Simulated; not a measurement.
Cuprite Ag₂O, treated with r²SCAN (PAW).

Run with plane-wave cutoff 560 eV, 8×8×8 k mesh, Fermi–Dirac smearing 0.01 eV, no spin polarisation, scalar-relativistic PAW data made under PBE.

The volume scan:

```json
[
 {"V (Å³/atom)": "16.863", "E − E_lowest (meV/atom)": "18.84", "P (GPa)": "5.98"},
 {"V (Å³/atom)": "17.222", "E − E_lowest (meV/atom)": "8.01", "P (GPa)": "3.74"},
 {"V (Å³/atom)": "17.580", "E − E_lowest (meV/atom)": "1.91", "P (GPa)": "1.75"},
 {"V (Å³/atom)": "17.939", "E − E_lowest (meV/atom)": "0.00", "P (GPa)": "-0.01"},
 {"V (Å³/atom)": "18.298", "E − E_lowest (meV/atom)": "1.80", "P (GPa)": "-1.57"},
 {"V (Å³/atom)": "18.657", "E − E_lowest (meV/atom)": "6.88", "P (GPa)": "-2.94"},
 {"V (Å³/atom)": "19.016", "E − E_lowest (meV/atom)": "14.87", "P (GPa)": "-4.16"}
]
```

### Question
Estimate the bulk modulus and its pressure derivative from these points.

### Answer
V0 = 17.937 Å³/atom, B0 = 82.7 GPa, B′ = 5.1 (fit to the energies at full precision).

Measured, for comparison: equilibrium volume per atom 17.81 Å³/atom (15 K, no zero-point or thermal correction; as tabulated in Gupta et al. (2014), arXiv:1311.4701). Computed less measured: equilibrium volume per atom +0.7 %.

Static lattice: no zero-point or thermal effects.
